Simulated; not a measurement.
# BNH (doublet): correlated methods under varied settings at angle N2–B1–H3 = 157.2°

What do other methods and options give for BNH (doublet) at this geometry, and how long do they take?

Computed with an electronic-structure code, Gaussian basis. Level: the settings change from run to run.

12 further runs of the same task are left out: 1 for a mislabelled method, 9 that didn't finish, 2 set aside as unsound or not needed.

## 1. The system

The geometry derives from a PBE0/def2-TZVP stationary point (not a proven minimum). One angle is set to the value named; bond lengths are kept.

3 atoms, charge 0, spin multiplicity 2.

Atoms are counted from 1 here; the program's logs count them from 0.

Bond lengths: B1–N2 1.306 Å, B1–H3 1.174 Å. Angles: N2–B1–H3 157.2°.

## 2. MRCISD+Q(relaxed)(7,6)/STO-3G

Contents of in.yaml:

```yaml
crystal:
  periodic: [false, false, false]
  atoms:
    - {symbol: B, position_ang: [-0.149024, 0.000000, 0.649252]}
    - {symbol: N, position_ang: [0.109050, 0.000000, -0.630651]}
    - {symbol: H, position_ang: [0.083005, 0.000000, 1.799984]}
basis:
  gaussian: {orbitals: STO-3G}
magnetization: {spin_polarized: false, initial_magnetization: 1}
hamiltonian: {pseudopotentials: {relativity: scalar}}
correlation: {method: fic_mrcisd_q_relaxed, electrons: outside_noble_gas, active_space: {window: {electrons: 7, orbitals: 6}, states: [{multiplicity: 2, weights: [0.5, 1, 0.5]}, {multiplicity: 4, weights: [1]}], root: 1}}
```

Started as:

```
$ dft run in.yaml --threads 1 --pin off --events-out ev --progress --plain --max-ram 2393MiB
```

The program printed:

```text
Functional definition: HF
  name "HF"
  cite "Fock, Z. Phys. 61, 126 (1930) doi:10.1007/BF01340294"
  parent pbe
  exchange = exact_x
  correlation = 0
167 factors; integrals over basis functions are off by at most 3.0e-8 eV
mean field evaluation 1: about -2137.2262 eV, gradient 2.1e1 eV
mean field evaluation 2: about -2137.2298 eV, gradient 2.1e1 eV
mean field evaluation 4: about -2139.0741 eV, gradient 2.0e0 eV
mean field evaluation 8: about -2139.1323 eV, gradient 3.6e-2 eV
mean field evaluation 16: about -2139.0906 eV, gradient 1.6e-3 eV
mean field evaluation 32: about -2139.0835 eV, gradient 1.6e0 eV
mean field evaluation 64: about -2139.0884 eV, gradient 2.3e-6 eV
mean field -2139.13073500 eV, -78.6116045564 hartree, gradient 1.4e-6 eV, S^2 0.750000; 9 other end points of the search recorded, 0 dependent functions left out
reference -2139.13073500 eV, -78.6116045564 hartree; 7, 6 occupied and 4, 5 virtual orbitals, 167 factors
state -2141.02549343 eV, -78.6812356442 hartree
state -2140.83732506 eV, -78.6743205842 hartree
state -2140.22378096 eV, -78.6517732547 hartree
contracted CI cycle   1: correlation 0.00000000 eV, 0.0000000000 hartree, residual 8.44e0 eV
contracted CI cycle   2: correlation -1.32904434 eV, -0.0488414786 hartree, residual 2.25e0 eV
contracted CI cycle   3: correlation -1.42879277 eV, -0.0525071660 hartree, residual 1.09e0 eV
contracted CI cycle   4: correlation -1.45064262 eV, -0.0533101332 hartree, residual 5.18e-1 eV
contracted CI cycle   5: correlation -1.45532040 eV, -0.0534820383 hartree, residual 2.45e-1 eV
contracted CI cycle   6: correlation -1.45670107 eV, -0.0535327771 hartree, residual 1.14e-1 eV
contracted CI cycle   7: correlation -1.45708278 eV, -0.0535468046 hartree, residual 7.19e-2 eV
contracted CI cycle   8: correlation -1.45723230 eV, -0.0535522994 hartree, residual 3.74e-2 eV
contracted CI cycle   9: correlation -1.45726685 eV, -0.0535535688 hartree, residual 1.76e-2 eV
contracted CI cycle  10: correlation -1.45727794 eV, -0.0535539764 hartree, residual 1.35e-2 eV
contracted CI cycle  11: correlation -1.45728345 eV, -0.0535541789 hartree, residual 1.02e-2 eV
contracted CI cycle  12: correlation -1.45728577 eV, -0.0535542644 hartree, residual 6.06e-3 eV
contracted CI cycle  13: correlation -1.45728667 eV, -0.0535542972 hartree, residual 3.85e-3 eV
contracted CI cycle  14: correlation -1.45728695 eV, -0.0535543078 hartree, residual 1.82e-3 eV
contracted CI cycle  15: correlation -1.45728703 eV, -0.0535543105 hartree, residual 7.94e-4 eV
state -2141.02549343 eV, -78.6812356442 hartree; corrected -2142.53306296 eV, -78.7366378027 hartree
contracted CI cycle   1: correlation 0.00000000 eV, 0.0000000000 hartree, residual 8.54e0 eV
contracted CI cycle   2: correlation -1.37782513 eV, -0.0506341397 hartree, residual 2.20e0 eV
contracted CI cycle   3: correlation -1.47495170 eV, -0.0542034753 hartree, residual 1.01e0 eV
contracted CI cycle   4: correlation -1.49659410 eV, -0.0549988186 hartree, residual 3.91e-1 eV
contracted CI cycle   5: correlation -1.49943141 eV, -0.0551030881 hartree, residual 1.48e-1 eV
contracted CI cycle   6: correlation -1.49992478 eV, -0.0551212192 hartree, residual 5.02e-2 eV
contracted CI cycle   7: correlation -1.49998135 eV, -0.0551232980 hartree, residual 1.95e-2 eV
contracted CI cycle   8: correlation -1.49998835 eV, -0.0551235550 hartree, residual 8.97e-3 eV
contracted CI cycle   9: correlation -1.49998974 eV, -0.0551236061 hartree, residual 3.57e-3 eV
contracted CI cycle  10: correlation -1.49998999 eV, -0.0551236152 hartree, residual 1.24e-3 eV
state -2140.83732506 eV, -78.6743205842 hartree; corrected -2142.39099622 eV, -78.7314169463 hartree
contracted CI cycle   1: correlation 0.00000000 eV, 0.0000000000 hartree, residual 8.73e0 eV
contracted CI cycle   2: correlation -1.45742531 eV, -0.0535593921 hartree, residual 2.44e0 eV
contracted CI cycle   3: correlation -1.57666637 eV, -0.0579414205 hartree, residual 1.30e0 eV
contracted CI cycle   4: correlation -1.60782472 eV, -0.0590864686 hartree, residual 6.33e-1 eV
contracted CI cycle   5: correlation -1.61575636 eV, -0.0593779512 hartree, residual 2.94e-1 eV
contracted CI cycle   6: correlation -1.61808539 eV, -0.0594635413 hartree, residual 1.73e-1 eV
contracted CI cycle   7: correlation -1.61894517 eV, -0.0594951376 hartree, residual 1.01e-1 eV
contracted CI cycle   8: correlation -1.61921926 eV, -0.0595052104 hartree, residual 5.01e-2 eV
contracted CI cycle   9: correlation -1.61928204 eV, -0.0595075172 hartree, residual 2.79e-2 eV
contracted CI cycle  10: correlation -1.61931763 eV, -0.0595088253 hartree, residual 3.15e-2 eV
contracted CI cycle  11: correlation -1.61938063 eV, -0.0595111404 hartree, residual 5.19e-2 eV
contracted CI cycle  12: correlation -1.61955613 eV, -0.0595175901 hartree, residual 9.29e-2 eV
contracted CI cycle  13: correlation -1.62018695 eV, -0.0595407721 hartree, residual 1.49e-1 eV
contracted CI cycle  14: correlation -1.62149212 eV, -0.0595887364 hartree, residual 1.59e-1 eV
contracted CI cycle  15: correlation -1.62221178 eV, -0.0596151832 hartree, residual 9.55e-2 eV
contracted CI cycle  16: correlation -1.62240651 eV, -0.0596223395 hartree, residual 4.06e-2 eV
contracted CI cycle  17: correlation -1.62243837 eV, -0.0596235103 hartree, residual 1.97e-2 eV
contracted CI cycle  18: correlation -1.62244517 eV, -0.0596237601 hartree, residual 9.17e-3 eV
contracted CI cycle  19: correlation -1.62244679 eV, -0.0596238197 hartree, residual 3.69e-3 eV
contracted CI cycle  20: correlation -1.62244709 eV, -0.0596238309 hartree, residual 1.63e-3 eV
contracted CI cycle  21: correlation -1.62244716 eV, -0.0596238334 hartree, residual 8.66e-4 eV
state -2140.22378096 eV, -78.6517732547 hartree; corrected -2141.90531289 eV, -78.7135684133 hartree
state -2135.91557574 eV, -78.4934496329 hartree
contracted CI cycle   1: correlation 0.00000000 eV, 0.0000000000 hartree, residual 7.49e0 eV
contracted CI cycle   2: correlation -1.12578735 eV, -0.0413719222 hartree, residual 2.04e0 eV
contracted CI cycle   3: correlation -1.21882955 eV, -0.0447911599 hartree, residual 7.86e-1 eV
contracted CI cycle   4: correlation -1.23428979 eV, -0.0453593133 hartree, residual 3.10e-1 eV
contracted CI cycle   5: correlation -1.23641347 eV, -0.0454373570 hartree, residual 1.50e-1 eV
contracted CI cycle   6: correlation -1.23695348 eV, -0.0454572019 hartree, residual 6.58e-2 eV
contracted CI cycle   7: correlation -1.23709255 eV, -0.0454623126 hartree, residual 3.26e-2 eV
contracted CI cycle   8: correlation -1.23712145 eV, -0.0454633747 hartree, residual 1.67e-2 eV
contracted CI cycle   9: correlation -1.23712849 eV, -0.0454636336 hartree, residual 8.57e-3 eV
contracted CI cycle  10: correlation -1.23713050 eV, -0.0454637075 hartree, residual 4.48e-3 eV
contracted CI cycle  11: correlation -1.23713095 eV, -0.0454637238 hartree, residual 1.91e-3 eV
contracted CI cycle  12: correlation -1.23713104 eV, -0.0454637271 hartree, residual 7.34e-4 eV
state -2135.91557574 eV, -78.4934496329 hartree; corrected -2137.19276865 eV, -78.5403856066 hartree
Total energy: -2142.39099622 eV, -78.7314169463 hartree
Relativity: scalar
```

It took 1.7 s on 1 thread of Intel Xeon Platinum 8488C, shared host.

From the report: 152 determinants; active occupations (of the averaged states) 1.99, 1.82, 1.44, 1.29, 0.39, 0.05.

## 3. CASSCF(3,6)/6-31G

Contents of in.yaml:

```yaml
crystal:
  periodic: [false, false, false]
  atoms:
    - {symbol: B, position_ang: [-0.149024, 0.000000, 0.649252]}
    - {symbol: N, position_ang: [0.109050, 0.000000, -0.630651]}
    - {symbol: H, position_ang: [0.083005, 0.000000, 1.799984]}
basis:
  gaussian: {orbitals: 6-31G}
magnetization: {spin_polarized: false, initial_magnetization: 1}
correlation: {active_space: {window: {electrons: 3, orbitals: 6}}}
scf: {lower_state_search: light}
```

Same command.

The program printed:

```text
Functional definition: HF
  name "HF"
  cite "Fock, Z. Phys. 61, 126 (1930) doi:10.1007/BF01340294"
  parent pbe
  exchange = exact_x
  correlation = 0
290 factors; integrals over basis functions are off by at most 2.2e-4 eV
mean field evaluation 1: about -2163.8862 eV, gradient 2.3e1 eV
mean field evaluation 2: about -2163.8886 eV, gradient 2.3e1 eV
mean field evaluation 4: about -2165.6274 eV, gradient 2.4e0 eV
mean field evaluation 8: about -2165.6837 eV, gradient 1.4e-1 eV
mean field evaluation 16: about -2165.6782 eV, gradient 4.0e-1 eV
mean field evaluation 32: about -2165.6649 eV, gradient 1.5e0 eV
mean field evaluation 64: about -2165.6780 eV, gradient 2.1e-6 eV
mean field -2165.68504962 eV, -79.5874576193 hartree, gradient 2.7e-6 eV, S^2 0.750000; 9 other end points of the search recorded, 0 dependent functions left out
reference -2165.68504962 eV, -79.5874576193 hartree; 7, 6 occupied and 13, 14 virtual orbitals, 290 factors
state -2167.09684609 eV, -79.6393401828 hartree
Total energy: -2167.09684609 eV, -79.6393401828 hartree
```

Run time: 0.72 s. Hardware: 1 thread of Intel Xeon Platinum 8488C, shared host.

From the report: 90 determinants; active occupations 1.91, 0.98, 0.09, 0.02, 0.00, 0.00.

## 4. CCSDT(Q) on ROHF/6-31G

Edit in.yaml of step 3 so:

```diff
@@ -9,3 +9,2 @@
 magnetization: {spin_polarized: false, initial_magnetization: 1}
-correlation: {active_space: {window: {electrons: 3, orbitals: 6}}}
-scf: {lower_state_search: light}
+correlation: {method: ccsdt_q, electrons: all}
```

Launched as before.

The program printed, shortened:

```text
Functional definition: HF
  name "HF"
  cite "Fock, Z. Phys. 61, 126 (1930) doi:10.1007/BF01340294"
  parent pbe
[...]
453 factors; integrals over basis functions are off by at most 8.1e-8 eV
[...]
mean field -2165.68510510 eV, -79.5874596585 hartree, gradient 2.7e-6 eV, S^2 0.750000; 11 other end points of the search recorded, 0 dependent functions left out
[...]
determinant -2165.68510510 eV, -79.5874596585 hartree, with singles and doubles -2170.02633031 eV, -79.7469967423 hartree
determinant -2165.67810605 eV, -79.5872024482 hartree, with singles and doubles -2170.00846665 eV, -79.7463402650 hartree
determinant -2164.50277557 eV, -79.5440098494 hartree, with singles and doubles -2169.35422314 eV, -79.7222972593 hartree
determinant -2165.68510510 eV, -79.5874596585 hartree, with singles and doubles -2170.04549243 eV, -79.7477009371 hartree
determinant -2165.67810605 eV, -79.5872024482 hartree, with singles and doubles -2170.00987132 eV, -79.7463918855 hartree
reference -2165.68510510 eV, -79.5874596585 hartree; 7, 6 occupied and 13, 14 virtual orbitals, 453 factors
second order -3.88090768 eV of doubles, -0.01395350 eV of singles
cycle   1  -4.06415165 eV  change   -1.7e-1 eV  update   8.9e-2
[...]
cycle  25  -4.52933330 eV  change   -6.1e-7 eV  update   4.4e-7
perturbative correction -0.01095022 eV, -0.0004024132 hartree
Total energy: -2170.22538862 eV, -79.7543120003 hartree
```

Wall time 4.8 s (1 thread of Intel Xeon Platinum 8488C, shared host).

From the report: correlation -4.5403 eV; T1 0.049; largest double amplitude 0.12.

(Part 1 of 2 ends here.)
